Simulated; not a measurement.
A calculation on antifluorite Mg2Si returned lattice constant a 6.326 Å, bulk modulus 56.0 GPa, cohesive energy 2.94 eV/atom, high-frequency dielectric constant 15.5, elastic constant C11 119 GPa, elastic constant C44 46.4 GPa, Voigt–Reuss–Hill shear modulus 46.7 GPa, formation enthalpy -0.157 eV/atom.

For reference: bulk modulus 55 GPa (measured, temperature not stated, no zero-point or thermal correction, our sources range from 47.0 to 55.0; as tabulated in Råsander and Moram (2015), arXiv:1505.02379); elastic constant C11 121 GPa (measured, temperature not stated, no zero-point or thermal correction; as tabulated in Råsander and Moram (2015), arXiv:1505.02379); elastic constant C44 46 GPa (measured, temperature not stated, no zero-point or thermal correction; as tabulated in Råsander and Moram (2015), arXiv:1505.02379); formation enthalpy -0.269 eV/atom (measured, 298 K, copied from a table, unchecked, no zero-point or thermal correction; as tabulated in Wang et al. (2021), doi:10.1038/s41598-021-94550-5).

Q: Which level of theory produced these numbers?
A. LDA
B. PBE-D3(BJ)
C. revPBE
D. PBEsol

A: D, PBEsol

The others give: revPBE 6.409 Å, 52.0 GPa, 2.48 eV/atom, 15.3, 113 GPa, 43.3 GPa, 44.4 GPa, -0.157 eV/atom; LDA 6.260 Å, 59.0 GPa, 3.11 eV/atom, 15.5, 124 GPa, 49.1 GPa, 49.0 GPa, -0.173 eV/atom; PBE-D3(BJ) 6.273 Å, 58.8 GPa, 2.98 eV/atom, 14.9, 124 GPa, 49.6 GPa, 49.5 GPa, -0.162 eV/atom.

Unless a cell is named, each level is at its own relaxed cell (LDA 20.44, PBE-D3(BJ) 20.57, PBEsol 21.10, revPBE 21.94 Å³/atom).

Caveats: the dispersion coefficients are held fixed in the derivatives (PBE-D3(BJ)). The program's density-functional and Hartree–Fock values are scalar-relativistic unless marked +SOC, with PAW data made under PBE.
